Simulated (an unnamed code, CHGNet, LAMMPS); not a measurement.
# bcc Rb, vacancy formation energy

Reference value: 0.3 eV (measured, no zero-point or thermal correction, monovacancy; as tabulated in Riffe and Christensen (2024), arXiv:2406.09527).

Q: What do Lennard-Jones jacobson2022, CHGNet 0.3.0, CHGNet-r²SCAN, PBE, r²SCAN give, and how far is each from the reference?

A: 
```tsv
level (code)	value (eV)	difference (eV)
Lennard-Jones jacobson2022 (LAMMPS)	0.67	+0.37
CHGNet 0.3.0 (CHGNet)	0.083	-0.22
CHGNet-r²SCAN (CHGNet)	0.022	-0.28
PBE (unnamed code)	0.24	-0.060
r²SCAN (unnamed code)	0.30	0.00
```

Leaving aside Lennard-Jones jacobson2022, which can be fitted to such values or carry a doubt: The reference is too small against the doubts on it for a ranking.

Sites in the supercell: Lennard-Jones jacobson2022 54, CHGNet 0.3.0 54, CHGNet-r²SCAN 16, PBE 250, r²SCAN 250. Lennard-Jones jacobson2022: pair potentials favour close packing, so symmetry can be all that holds this lattice. Each level is taken at its own relaxed cell. The unnamed code's density-functional and Hartree–Fock values are scalar-relativistic unless marked +SOC, with PAW data made under PBE.

Empirical potentials (Lennard-Jones jacobson2022) are fitted to chosen data, which need not cover the solid at hand: agreement can be built in, and what lay outside the fit can be far off. Machine-learned potentials (CHGNet 0.3.0, CHGNet-r²SCAN) are trained on DFT data, which may include these solids.

Differences are worked out from the printed values.

The unnamed code is an electronic-structure program.
